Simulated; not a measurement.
TlInTe2 (I4/mcm, No. 140), treated with PBEsol (plane waves, PAW).

Settings: plane-wave cutoff 520 eV, 6×6×6 k mesh, Fermi–Dirac smearing 0.01 eV, scalar-relativistic PAW data made under PBE.

Cell (relaxed at this level):

InTlTe2 is taken in the tetragonal space group I4/mcm (No. 140), Pearson symbol tI16. Cell: a = 8.404 Å, b = 8.404 Å, c = 7.131 Å, α = 90.00°, β = 90.00°, γ = 90.00°. Tl on 4a has 8 Te at 3.551 Å. In on 4b sees 4 Te at 2.827 Å (tetrahedral). Te on 8h is surrounded by 2 In at 2.827 Å and 4 Tl at 3.551 Å. (Neighbours: up to the widest gap in distance over summed covalent radii, below 1.35, at either atom; cation-cation and far metal-metal contacts left out.)
(The calculation used a cell of 8 atoms; values per cell refer to that cell.)

### Question
Predict the band gap, smallest direct gap on the k points sampled and direct gap at Γ.

### Answer

* **band gap**: 0.27 eV
* **smallest direct gap on the k points sampled**: 0.39 eV
* **direct gap at Γ**: 2.30 eV

Measured, for comparison: band gap 0.75 ± 0.05 eV (temperature not stated, midpoint of the printed range, thermal gap, spread of authors; as tabulated in arXiv:0804.1639).

Note: the cell comes from a level without a dispersion term, which matters for the spacing of layers, chains or molecules.

Spin–orbit coupling is not included; it can close the smallest gap of 0.27 eV.
